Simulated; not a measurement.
# Al₂H (doublet): from Hartree-Fock to the top rungs at angle Al2–Al1–H3 = 125.4°, cc-pVDZ

How much of the correlation energy of Al₂H (doublet) does each wave-function method recover here?

Computed with an electronic-structure code, Gaussian basis. Level: cc-pVDZ, core rule «outside noble gas», up to 10 orbitals frozen.

Plan: UHF; CCSD(T) on ROHF; CCSD(T) on UHF; BCCD(T) on ROHF; CISD; CCSDT(Q) on ROHF; CCSDT(Q) on UHF; CASSCF and MRCISD+Q, 3 electrons in 3 orbitals; CASSCF and NEVPT2, 3 electrons in 3 orbitals.

12 further runs of the same task are left out: 4 for a known fault of the program, 5 that didn't finish, 3 set aside as unsound or not needed.

### Step 1. What is computed

The geometry derives from a PBE0/def2-TZVP stationary point (not a proven minimum). One angle is set to the value named; bond lengths are kept.

3 atoms, charge 0, spin multiplicity 2.

Atoms are counted from 1 here; the program's logs count them from 0.

Bond lengths: Al1–Al2 2.677 Å, Al1–H3 1.619 Å. Angles: Al2–Al1–H3 125.4°.

Coordinates:

```xyz
3

Al   -0.61625    0.00000    1.14119
Al    0.61153    0.00000   -1.23758
H     0.12641    0.00000    2.58007
```

In the tables R marks a restricted open-shell determinant and U an unrestricted one; 'pair' is the active space of 3 electrons in 3 orbitals; energies count from the table's Hartree-Fock row.

### Step 2. UHF

The input, in.yaml:

```yaml
crystal:
  periodic: [false, false, false]
  atoms:
    - {symbol: Al, position_ang: [-0.616249, 0.000000, 1.141195]}
    - {symbol: Al, position_ang: [0.611527, 0.000000, -1.237578]}
    - {symbol: H, position_ang: [0.126410, 0.000000, 2.580071]}
basis:
  gaussian: {orbitals: cc-pVDZ}
magnetization: {spin_polarized: true, initial_magnetization: 1}
hamiltonian: {xc: hf}
output: {orbitals: {seedname: orbitals}}
```

Launch:

```bash
$ dft run in.yaml --threads 1 --pin off --events-out ev --progress --plain --max-ram 2393MiB
```

Standard output:

```text
Functional definition: HF
  name "HF"
  cite "Fock, Z. Phys. 61, 126 (1930) doi:10.1007/BF01340294"
  parent pbe
  exchange = exact_x
  correlation = 0
406 factors; integrals over basis functions are off by at most 1.0e-3 eV
mean field evaluation 1: about -13178.7678 eV, gradient 5.8e0 eV
mean field evaluation 2: about -13178.7697 eV, gradient 5.8e0 eV
mean field evaluation 4: about -13179.4424 eV, gradient 7.7e-1 eV
mean field evaluation 8: about -13179.4610 eV, gradient 1.0e-1 eV
mean field evaluation 16: about -13179.6696 eV, gradient 1.1e-3 eV
mean field evaluation 32: about -13179.8707 eV, gradient 8.2e-4 eV
mean field evaluation 64: about -13178.8111 eV, gradient 3.7e0 eV
mean field evaluation 96: about -13179.8677 eV, gradient 3.9e-2 eV
mean field evaluation 128: about -13178.9614 eV, gradient 4.1e0 eV
mean field evaluation 160: about -13177.5864 eV, gradient 5.9e0 eV
mean field evaluation 192: about -13179.5338 eV, gradient 6.3e-1 eV
mean field evaluation 224: about -13179.8687 eV, gradient 1.1e-1 eV
mean field evaluation 256: about -13179.4596 eV, gradient 2.8e-2 eV
mean field -13179.87067513 eV, -484.3513136737 hartree, gradient 7.5e-6 eV, S^2 1.154465; 9 other end points of the search recorded, 0 dependent functions left out
reference -13179.87067513 eV, -484.3513136737 hartree; 14, 13 occupied and 27, 28 virtual orbitals, 406 factors
Total energy: -13179.87067513 eV, -484.3513136737 hartree
```

It took 2.2 s on 1 thread of Arm Neoverse V1, shared host.

From the report: ⟨S²⟩ of the determinant 1.154 (pure doublet: 0.75).

### Step 3. CCSD(T) on ROHF

in.yaml, as its differences from that of step 2:

```diff
@@ -8,4 +8,3 @@
   gaussian: {orbitals: cc-pVDZ}
-magnetization: {spin_polarized: true, initial_magnetization: 1}
-hamiltonian: {xc: hf}
-output: {orbitals: {seedname: orbitals}}
+magnetization: {spin_polarized: false, initial_magnetization: 1}
+correlation: {method: ccsd_t, electrons: outside_noble_gas}
```

The command is unchanged.

Standard output:

```text
Functional definition: HF
  name "HF"
  cite "Fock, Z. Phys. 61, 126 (1930) doi:10.1007/BF01340294"
  parent pbe
  exchange = exact_x
  correlation = 0
406 factors; integrals over basis functions are off by at most 1.0e-3 eV
mean field evaluation 1: about -13178.7679 eV, gradient 7.5e0 eV
mean field evaluation 2: about -13178.7697 eV, gradient 7.5e0 eV
mean field evaluation 4: about -13179.3851 eV, gradient 9.8e-1 eV
mean field evaluation 8: about -13179.3989 eV, gradient 6.6e-3 eV
mean field evaluation 16: about -13179.4110 eV, gradient 1.8e-1 eV
mean field evaluation 32: about -13179.3987 eV, gradient 4.7e-2 eV
mean field evaluation 64: about -13179.5555 eV, gradient 3.7e-3 eV
mean field evaluation 96: about -13179.4774 eV, gradient 8.0e-1 eV
mean field evaluation 128: about -13177.4183 eV, gradient 3.6e0 eV
mean field evaluation 160: about -13177.2509 eV, gradient 1.6e-2 eV
mean field evaluation 192: about -13179.5302 eV, gradient 1.2e-1 eV
mean field evaluation 224: about -13177.8447 eV, gradient 4.3e0 eV
mean field evaluation 256: about -13177.0775 eV, gradient 1.7e0 eV
mean field evaluation 288: about -13178.1941 eV, gradient 2.7e-1 eV
mean field evaluation 320: about -13177.2509 eV, gradient 8.6e-3 eV
mean field -13179.55547209 eV, -484.3397301756 hartree, gradient 3.4e-6 eV, S^2 0.750000; 14 other end points of the search recorded, 0 dependent functions left out
mean field evaluation 352: about -13179.6338 eV, gradient 9.2e-1 eV
mean field evaluation 384: about -13179.8697 eV, gradient 5.0e-2 eV
mean field evaluation 416: about -13179.7144 eV, gradient 9.8e-1 eV
mean field evaluation 448: about -13179.8702 eV, gradient 4.9e-2 eV
determinant -13179.55547209 eV, -484.3397301756 hartree, with singles and doubles -13183.15902579 eV, -484.4721583316 hartree
determinant -13179.39893448 eV, -484.3339775248 hartree, with singles and doubles -13183.09527935 eV, -484.4698156932 hartree
determinant -13178.19528738 eV, -484.2897443095 hartree, with singles and doubles -13181.99870618 eV, -484.4295173724 hartree
determinant -13177.39680690 eV, -484.2604006933 hartree, with singles and doubles -13181.34761981 eV, -484.4055903898 hartree
determinant -13177.25090278 eV, -484.2550388158 hartree, with singles and doubles -13181.20016008 eV, -484.4001713446 hartree
determinant -13177.02707776 eV, -484.2468133979 hartree, with singles and doubles -13181.05573938 eV, -484.3948639816 hartree
determinant -13179.55547209 eV, -484.3397301756 hartree, with singles and doubles -13183.16591769 eV, -484.4724116045 hartree
determinant -13179.39893448 eV, -484.3339775248 hartree, with singles and doubles -13183.09471302 eV, -484.4697948810 hartree
10 core orbitals not correlated: weight in the atoms' cores, before any rotation towards them, 1.000 or more for the frozen orbitals, at most 0.000 for the correlated occupied ones
reference -13179.55547209 eV, -484.3397301756 hartree; 4, 3 occupied and 27, 28 virtual orbitals, 406 factors
second order -2.53008376 eV of doubles, -0.05877086 eV of singles
cycle   1  -3.61044407 eV  change    1.5e-6 eV  update   2.8e-6
perturbative correction -0.12389645 eV, -0.0045531105 hartree
Total energy: -13183.28981261 eV, -484.4769646585 hartree
```

Wall time 4.5 s (1 thread of Arm Neoverse V1, shared host).

From the report: correlation -3.7343 eV; T1 0.086; largest double amplitude 0.11.

### Step 4. CCSD(T) on UHF

in.yaml, as its differences from that of step 3:

```diff
@@ -8,3 +8,3 @@
   gaussian: {orbitals: cc-pVDZ}
-magnetization: {spin_polarized: false, initial_magnetization: 1}
+magnetization: {spin_polarized: true, initial_magnetization: 1}
 correlation: {method: ccsd_t, electrons: outside_noble_gas}
```

The command is unchanged.

Standard output:

```text
Functional definition: HF
  name "HF"
  cite "Fock, Z. Phys. 61, 126 (1930) doi:10.1007/BF01340294"
  parent pbe
  exchange = exact_x
  correlation = 0
406 factors; integrals over basis functions are off by at most 1.0e-3 eV
mean field evaluation 1: about -13178.7678 eV, gradient 5.8e0 eV
mean field evaluation 2: about -13178.7697 eV, gradient 5.8e0 eV
mean field evaluation 4: about -13179.4424 eV, gradient 7.7e-1 eV
mean field evaluation 8: about -13179.4610 eV, gradient 1.0e-1 eV
mean field evaluation 16: about -13179.6696 eV, gradient 1.1e-3 eV
mean field evaluation 32: about -13179.8707 eV, gradient 8.2e-4 eV
mean field evaluation 64: about -13179.4599 eV, gradient 1.9e-5 eV
mean field evaluation 96: about -13179.8702 eV, gradient 9.1e-2 eV
mean field evaluation 128: about -13175.5296 eV, gradient 9.6e0 eV
mean field evaluation 160: about -13179.3209 eV, gradient 9.7e-1 eV
mean field evaluation 192: about -13179.8685 eV, gradient 6.8e-2 eV
mean field evaluation 224: about -13179.0330 eV, gradient 3.5e0 eV
mean field evaluation 256: about -13179.5962 eV, gradient 5.5e-1 eV
mean field evaluation 288: about -13179.6696 eV, gradient 5.7e-3 eV
mean field evaluation 320: about -13179.3286 eV, gradient 1.3e0 eV
mean field evaluation 352: about -13178.8035 eV, gradient 6.6e-1 eV
mean field evaluation 384: about -13178.8871 eV, gradient 7.7e-1 eV
mean field evaluation 416: about -13178.8296 eV, gradient 1.9e-1 eV
mean field evaluation 448: about -13178.0615 eV, gradient 3.5e-3 eV
mean field evaluation 480: about -13178.4405 eV, gradient 1.3e-1 eV
mean field evaluation 512: about -13177.6964 eV, gradient 1.4e0 eV
mean field evaluation 544: about -13177.4276 eV, gradient 1.8e0 eV
mean field evaluation 576: about -13177.3513 eV, gradient 1.8e0 eV
mean field evaluation 608: about -13178.2421 eV, gradient 3.3e0 eV
mean field evaluation 640: about -13179.5498 eV, gradient 2.3e0 eV
mean field evaluation 672: about -13178.1202 eV, gradient 6.3e-1 eV
mean field evaluation 704: about -13178.0591 eV, gradient 2.0e0 eV
mean field evaluation 736: about -13178.8302 eV, gradient 4.2e-3 eV
mean field evaluation 768: about -13177.5152 eV, gradient 1.5e-1 eV
mean field evaluation 800: about -13177.5916 eV, gradient 3.3e-4 eV
mean field evaluation 832: about -13177.2273 eV, gradient 4.2e0 eV
mean field evaluation 864: about -13176.7367 eV, gradient 6.0e-1 eV
mean field evaluation 896: about -13179.8679 eV, gradient 9.8e-4 eV
mean field evaluation 928: about -13179.6730 eV, gradient 1.3e-2 eV
mean field evaluation 960: about -13179.6730 eV, gradient 6.6e-3 eV
mean field evaluation 992: about -13178.8302 eV, gradient 3.1e-3 eV
mean field evaluation 1024: about -13177.9219 eV, gradient 3.8e0 eV
mean field evaluation 1056: about -13178.2271 eV, gradient 6.5e-4 eV
mean field evaluation 1088: about -13177.3077 eV, gradient 2.5e-1 eV
mean field evaluation 1120: about -13179.4514 eV, gradient 2.0e0 eV
mean field evaluation 1152: about -13177.5885 eV, gradient 1.8e-2 eV
mean field -13179.87067513 eV, -484.3513136737 hartree, gradient 9.3e-6 eV, S^2 1.154466; 30 other end points of the search recorded, 0 dependent functions left out
determinant -13179.87067513 eV, -484.3513136737 hartree, with singles and doubles -13183.14854138 eV, -484.4717730368 hartree
determinant -13179.86793317 eV, -484.3512129087 hartree, with singles and doubles -13183.16674691 eV, -484.4724420777 hartree
determinant -13179.67301679 eV, -484.3440498638 hartree, with singles and doubles -13183.02087747 eV, -484.4670814746 hartree
determinant -13179.66963696 eV, -484.3439256573 hartree, with singles and doubles -13183.00962989 eV, -484.4666681337 hartree
determinant -13179.61514612 eV, -484.3419231558 hartree, with singles and doubles -13183.08389170 eV, -484.4693972049 hartree
determinant -13179.45985510 eV, -484.3362163163 hartree, with singles and doubles -13183.09914522 eV, -484.4699577612 hartree
determinant -13178.83024720 eV, -484.3130786527 hartree, with singles and doubles -13181.83782352 eV, -484.4236050438 hartree
determinant -13178.82546181 eV, -484.3129027927 hartree, with singles and doubles -13181.91551645 eV, -484.4264602062 hartree
determinant -13178.44842513 eV, -484.2990469503 hartree, with singles and doubles -13181.36276582 eV, -484.4061469953 hartree
determinant -13178.22710996 eV, -484.2909137680 hartree, with singles and doubles -13181.38029555 eV, -484.4067912011 hartree
determinant -13178.06150910 eV, -484.2848280486 hartree, with singles and doubles -13181.49050973 eV, -484.4108414972 hartree
determinant -13177.59160946 eV, -484.2675595551 hartree, with singles and doubles -13180.66260301 eV, -484.3804164866 hartree
determinant -13177.51549141 eV, -484.2647622686 hartree, with singles and doubles -13181.20824452 eV, -484.4004684424 hartree
determinant -13177.30687740 eV, -484.2570958452 hartree, with singles and doubles -13180.88407622 eV, -484.3885554771 hartree
determinant -13177.09171347 eV, -484.2491887166 hartree, with singles and doubles -13181.03813021 eV, -484.3942168566 hartree
determinant -13176.76636242 eV, -484.2372322859 hartree, with singles and doubles -13179.95084707 eV, -484.3542599384 hartree
determinant -13179.87067513 eV, -484.3513136737 hartree, with singles and doubles -13183.16703851 eV, -484.4724527936 hartree
determinant -13179.86793317 eV, -484.3512129087 hartree, with singles and doubles -13183.17205841 eV, -484.4726372715 hartree
determinant -13179.67301679 eV, -484.3440498638 hartree, with singles and doubles -13183.05408339 eV, -484.4683017696 hartree
determinant -13179.66963696 eV, -484.3439256573 hartree, with singles and doubles -13183.04710507 eV, -484.4680453211 hartree
determinant -13179.61514612 eV, -484.3419231558 hartree, with singles and doubles -13183.13846281 eV, -484.4714026562 hartree
determinant -13179.45985510 eV, -484.3362163163 hartree, with singles and doubles -13183.09830186 eV, -484.4699267684 hartree
10 core orbitals not correlated: weight in the atoms' cores, before any rotation towards them, 1.000 or more for the frozen orbitals, at most 0.000 for the correlated occupied ones
reference -13179.86793317 eV, -484.3512129087 hartree; 4, 3 occupied and 27, 28 virtual orbitals, 406 factors
second order -2.23951878 eV of doubles, -0.00000000 eV of singles
cycle   1  -3.30412049 eV  change    4.7e-6 eV  update   4.7e-6
cycle   2  -3.30411570 eV  change    4.8e-6 eV  update   3.3e-6
perturbative correction -0.11441114 eV, -0.0042045319 hartree
Total energy: -13183.28646002 eV, -484.4768414531 hartree
```

It took 12 s on 1 thread of Arm Neoverse V1, shared host.

From the report: ⟨S²⟩ of the determinant 1.089 (pure doublet: 0.75); correlation -3.4185 eV; T1 0.073; largest double amplitude 0.10.

### Step 5. BCCD(T) on ROHF

in.yaml, as its differences from that of step 4:

```diff
@@ -8,3 +8,3 @@
   gaussian: {orbitals: cc-pVDZ}
-magnetization: {spin_polarized: true, initial_magnetization: 1}
-correlation: {method: ccsd_t, electrons: outside_noble_gas}
+magnetization: {spin_polarized: false, initial_magnetization: 1}
+correlation: {method: bccd_t, electrons: outside_noble_gas}
```

Same command.

Standard output:

```text
Functional definition: HF
  name "HF"
  cite "Fock, Z. Phys. 61, 126 (1930) doi:10.1007/BF01340294"
  parent pbe
  exchange = exact_x
  correlation = 0
406 factors; integrals over basis functions are off by at most 1.0e-3 eV
mean field evaluation 1: about -13178.7679 eV, gradient 7.5e0 eV
mean field evaluation 2: about -13178.7697 eV, gradient 7.5e0 eV
mean field evaluation 4: about -13179.3851 eV, gradient 9.8e-1 eV
mean field evaluation 8: about -13179.3989 eV, gradient 6.6e-3 eV
mean field evaluation 16: about -13179.4110 eV, gradient 1.8e-1 eV
mean field evaluation 32: about -13179.3987 eV, gradient 4.7e-2 eV
mean field evaluation 64: about -13179.5555 eV, gradient 3.7e-3 eV
mean field evaluation 96: about -13179.4774 eV, gradient 8.0e-1 eV
mean field evaluation 128: about -13177.4183 eV, gradient 3.6e0 eV
mean field evaluation 160: about -13177.2509 eV, gradient 1.6e-2 eV
mean field evaluation 192: about -13179.5302 eV, gradient 1.2e-1 eV
mean field evaluation 224: about -13177.8447 eV, gradient 4.3e0 eV
mean field evaluation 256: about -13177.0775 eV, gradient 1.7e0 eV
mean field evaluation 288: about -13178.1941 eV, gradient 2.7e-1 eV
mean field evaluation 320: about -13177.2509 eV, gradient 8.6e-3 eV
mean field -13179.55547209 eV, -484.3397301756 hartree, gradient 3.4e-6 eV, S^2 0.750000; 14 other end points of the search recorded, 0 dependent functions left out
mean field evaluation 352: about -13179.6338 eV, gradient 9.2e-1 eV
mean field evaluation 384: about -13179.8697 eV, gradient 5.0e-2 eV
mean field evaluation 416: about -13179.7144 eV, gradient 9.8e-1 eV
mean field evaluation 448: about -13179.8702 eV, gradient 4.9e-2 eV
determinant -13179.55547209 eV, -484.3397301756 hartree, with singles and doubles -13183.15902579 eV, -484.4721583316 hartree
determinant -13179.39893448 eV, -484.3339775248 hartree, with singles and doubles -13183.09527935 eV, -484.4698156932 hartree
determinant -13178.19528738 eV, -484.2897443095 hartree, with singles and doubles -13181.99870618 eV, -484.4295173724 hartree
determinant -13177.39680690 eV, -484.2604006933 hartree, with singles and doubles -13181.34761981 eV, -484.4055903898 hartree
determinant -13177.25090278 eV, -484.2550388158 hartree, with singles and doubles -13181.20016008 eV, -484.4001713446 hartree
determinant -13177.02707776 eV, -484.2468133979 hartree, with singles and doubles -13181.05573938 eV, -484.3948639816 hartree
determinant -13179.55547209 eV, -484.3397301756 hartree, with singles and doubles -13183.16591769 eV, -484.4724116045 hartree
determinant -13179.39893448 eV, -484.3339775248 hartree, with singles and doubles -13183.09471302 eV, -484.4697948810 hartree
10 core orbitals not correlated: weight in the atoms' cores, before any rotation towards them, 1.000 or more for the frozen orbitals, at most 0.000 for the correlated occupied ones
reference -13179.55547209 eV, -484.3397301756 hartree; 4, 3 occupied and 27, 28 virtual orbitals, 406 factors
second order -2.53008376 eV of doubles, -0.05877086 eV of singles
cycle   1  -3.64226360 eV  change   -3.2e-2 eV  update   2.9e-2
cycle   2  -3.62235960 eV  change    2.0e-2 eV  update   1.0e-2
cycle   3  -3.61238857 eV  change    1.0e-2 eV  update   6.2e-3
cycle   4  -3.61155679 eV  change    8.3e-4 eV  update   3.9e-3
cycle   5  -3.61243973 eV  change   -8.8e-4 eV  update   2.6e-3
cycle   6  -3.61246929 eV  change   -3.0e-5 eV  update   1.7e-3
cycle   7  -3.61214772 eV  change    3.2e-4 eV  update   1.1e-3
cycle   8  -3.61200133 eV  change    1.5e-4 eV  update   6.2e-4
cycle   9  -3.61195531 eV  change    4.6e-5 eV  update   3.3e-4
cycle  10  -3.61192629 eV  change    2.9e-5 eV  update   1.8e-4
cycle  11  -3.61192002 eV  change    6.3e-6 eV  update   9.7e-5
cycle  12  -3.61193536 eV  change   -1.5e-5 eV  update   5.5e-5
cycle  13  -3.61195816 eV  change   -2.3e-5 eV  update   3.1e-5
cycle  14  -3.61196344 eV  change   -5.3e-6 eV  update   1.5e-5
cycle  15  -3.61196370 eV  change   -2.6e-7 eV  update   7.4e-6
perturbative correction -0.12592546 eV, -0.0046276753 hartree
Total energy: -13183.29336125 eV, -484.4770950688 hartree
```

It took 4.8 s on 1 thread of Arm Neoverse V1, shared host.

From the report: correlation -3.7379 eV; largest double amplitude 0.09.

### Step 6. CISD

in.yaml, as its differences from that of step 5:

```diff
@@ -9,2 +9,2 @@
 magnetization: {spin_polarized: false, initial_magnetization: 1}
-correlation: {method: bccd_t, electrons: outside_noble_gas}
+correlation: {active_space: {ras: {orbitals: [3, 1, 27], electrons: 7, max_holes: 2, max_particles: 2}, fixed_orbitals: true}}
```

The command is unchanged.

Standard output:

```text
Functional definition: HF
  name "HF"
  cite "Fock, Z. Phys. 61, 126 (1930) doi:10.1007/BF01340294"
  parent pbe
  exchange = exact_x
  correlation = 0
406 factors; integrals over basis functions are off by at most 1.0e-3 eV
mean field evaluation 1: about -13178.7679 eV, gradient 7.5e0 eV
mean field evaluation 2: about -13178.7697 eV, gradient 7.5e0 eV
mean field evaluation 4: about -13179.3851 eV, gradient 9.8e-1 eV
mean field evaluation 8: about -13179.3989 eV, gradient 6.6e-3 eV
mean field evaluation 16: about -13179.4110 eV, gradient 1.8e-1 eV
mean field evaluation 32: about -13179.3989 eV, gradient 1.7e-6 eV
mean field evaluation 64: about -13178.0757 eV, gradient 5.4e0 eV
mean field -13179.55547209 eV, -484.3397301756 hartree, gradient 3.4e-6 eV, S^2 0.750000; 9 other end points of the search recorded, 0 dependent functions left out
reference -13179.55547209 eV, -484.3397301756 hartree; 14, 13 occupied and 27, 28 virtual orbitals, 406 factors
state -13182.85434844 eV, -484.4609616456 hartree
Total energy: -13182.85434844 eV, -484.4609616456 hartree
```

It took 1.3 s on 1 thread of Arm Neoverse V1, shared host.

From the report: 9,877 determinants.

[end of part 1 of 2]
